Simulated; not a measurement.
**2H WSe2**

Method: HSE06 (plane waves, PAW).

Settings: plane-wave cutoff 460 eV, 9×9×2 k mesh (along the axes of the cell as run), Fermi–Dirac smearing 0.01 eV, no spin polarisation, scalar-relativistic PAW data made under PBE.

Cell (relaxed at this level):

```cif
data_Se4W2
_chemical_formula_sum 'W2 Se4'
_space_group_name_H-M_alt 'P 1'
_space_group_IT_number 1
_cell_length_a 3.28689
_cell_length_b 3.28689
_cell_length_c 14.65847
_cell_angle_alpha 90.000
_cell_angle_beta 90.000
_cell_angle_gamma 120.000
loop_
_space_group_symop_operation_xyz
  'x, y, z'
loop_
_atom_site_label
_atom_site_type_symbol
_atom_site_fract_x
_atom_site_fract_y
_atom_site_fract_z
_atom_site_occupancy
W1 W 0.66667 0.33333 0.75000 1
W2 W 0.33333 0.66667 0.25000 1
Se1 Se 0.66667 0.33333 0.36332 1
Se2 Se 0.33333 0.66667 0.63668 1
Se3 Se 0.33333 0.66667 0.86332 1
Se4 Se 0.66667 0.33333 0.13668 1
```

| Item | Result |
|---|---|
| band gap | 1.96 eV |
| smallest direct gap on the k points sampled | 2.04 eV |
| direct gap at Γ | 3.72 eV |

Measured, for comparison: band gap 1.2 eV (room temperature, no zero-point or thermal correction, bulk 2H; as tabulated in Bastos et al. (2019), arXiv:1903.08112).

Note: the cell comes from a level without a dispersion term, which matters for the spacing of layers, chains or molecules; the cell has widely spaced layers and the level no dispersion term, so their spacing rests on weak binding and comes out too wide. Layers set too far apart interact less, which widens the indirect gap, so the difference from the measured gap is not that of HSE06 at the measured structure.

Spin–orbit coupling is not included.

The computed numbers hold no vibrational or temperature effects.

It cost very roughly 2.1 core-hours of CPU time.
